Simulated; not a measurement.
Chalcopyrite ZnSiP₂ was calculated with r²SCAN-D4 (PAW).

Numerical settings: plane-wave cutoff 560 eV, 10×10×10 k mesh, Fermi–Dirac smearing 0.01 eV, scalar-relativistic PAW data made under PBE.

Cell (relaxed at this level):

```
ZnP2Si
1.0
   -2.67873     2.67873     5.21609
    2.67873    -2.67873     5.21609
    2.67873     2.67873    -5.21609
Zn Si P
2 2 4
Direct
  0.00000   0.00000   0.00000
  0.75000   0.25000   0.50000
  0.50000   0.50000   0.00000
  0.25000   0.75000   0.50000
  0.87500   0.85858   0.48358
  0.14142   0.62500   0.01642
  0.37500   0.39142   0.51642
  0.60858   0.12500   0.98358
```

Question: Give the computed bulk modulus, band gap and pressure derivative B′ of the bulk modulus.

Answer: 
bulk modulus: 96.2 GPa
band gap: 1.53 eV (direct)
pressure derivative B′ of the bulk modulus: 4.4

Measured, for comparison: band gap 2.1 eV (temperature not stated, no zero-point or thermal correction, single crystal, optical, our sources range from 2.07 to 2.30; as tabulated in Martinez et al. (2015), arXiv:1506.05371). Computed (rounded) less measured: band gap -0.57 eV (-0.54 eV to -0.77 eV over the range).

Note: the bulk modulus comes from volumes at which shape and atoms were relaxed.

Static lattice: no zero-point or thermal effects.

Cost on a shared machine: very roughly 50 core-minutes.
